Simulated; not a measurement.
Sb₂Ru:
```xyz
6
Lattice="5.9160 0.0000 0.0000 0.0000 6.6222 0.0000 0.0000 0.0000 3.1579" Properties=species:S:1:pos:R:3 pbc="T T T"
Sb     1.0779     2.3671     0.0000
Sb     4.8381     4.2551     0.0000
Sb     4.0359     0.9440     1.5790
Sb     1.8801     5.6782     1.5790
Ru     0.0000     0.0000     0.0000
Ru     2.9580     3.3111     1.5790
```

Relaxed with LDA.

Question: Which orbitals make up the states near the Fermi level in plane-wave PAW LDA?

Answer: Within 0.5 eV of the Fermi level: Sb 5p 49 %, Ru 4d 46 %. Projections are on Löwdin-orthogonalised atomic valence shells; empty p or d shells of many metals are not among them.

Question: Tabulate the density of states.

Answer: States/eV per cell of 6 atoms, in 0.25 eV bins, energy from the Fermi level.

```
E (eV)  total  Sb 5p  Ru 4d  Sb 5s
------  -----  -----  -----  -----
-7.85    1.47   0.16   0.20   1.06
-7.60    0.62   0.08   0.04   0.48
-7.35    0.01   0.00   0.00   0.01
-7.10    0.00   0.00   0.00   0.00
-6.85    0.00   0.00   0.00   0.00
-6.60    0.00   0.00   0.00   0.00
-6.35    0.00   0.00   0.00   0.00
-6.10    0.00   0.00   0.00   0.00
-5.85    0.31   0.21   0.07   0.01
-5.60    1.59   1.14   0.30   0.05
-5.35    2.51   1.79   0.49   0.08
-5.10    3.18   2.11   0.71   0.14
-4.85    3.85   2.43   0.99   0.17
-4.60    3.91   2.45   1.08   0.16
-4.35    4.39   2.52   1.47   0.19
-4.10    3.89   2.02   1.52   0.18
-3.85    3.52   1.60   1.63   0.15
-3.60    4.77   2.04   2.42   0.15
-3.35    5.09   2.20   2.57   0.18
-3.10    5.23   2.28   2.57   0.20
-2.85    6.05   2.22   3.43   0.19
-2.60    5.41   1.96   3.10   0.17
-2.35    6.07   1.99   3.67   0.22
-2.10    6.30   2.04   3.86   0.20
-1.85    9.78   2.21   7.09   0.25
-1.60    9.79   2.50   6.81   0.20
-1.35    3.74   1.29   2.24   0.09
-1.10    4.90   1.77   2.85   0.14
-0.85    6.34   1.87   4.18   0.14
-0.60    7.73   3.05   4.28   0.18
-0.35    3.37   2.06   1.12   0.08
-0.10    0.29   0.21   0.06   0.01
0.15     0.50   0.14   0.34   0.01
0.40     1.83   0.47   1.25   0.08
0.65     3.41   1.03   2.16   0.14
0.90     2.42   0.93   1.30   0.12
1.15     1.30   0.63   0.49   0.14
1.40     1.46   0.65   0.53   0.23
1.65     2.33   0.96   0.88   0.39
1.90     3.92   1.66   1.49   0.56
2.15     5.29   2.56   1.75   0.62
2.40     3.61   2.01   0.97   0.37
2.65     3.34   1.99   0.77   0.29
2.90     3.94   2.36   0.80   0.29
3.15     3.80   2.40   0.69   0.24
3.40     3.90   2.67   0.58   0.23
3.65     2.78   1.98   0.38   0.14
3.90     2.70   1.92   0.37   0.11
4.15     3.53   2.43   0.47   0.12
4.40     3.85   2.59   0.53   0.11
4.65     3.90   2.61   0.55   0.11
```

Space group Pnnm. The workflow started from a Materials Project entry (that database holds measured and hypothetical structures alike); the Crystallography Open Database files this formula in space group No. 58, but the cells were not matched. Its standing as an ambient phase is unchecked. The LDA relaxation kept the symmetry of its start; its stability against distortions is not shown here. No spin polarisation was allowed. The measured gap is 0.29 eV (indirect, transport; temperature not stated; as given in Jan M Tomczak, Journal of Physics Condensed Matter (2018), arXiv:1802.07220), which this level misses. Spin–orbit coupling is left out wherever it is not named.

Potentials: the later of the program's two PAW sets.
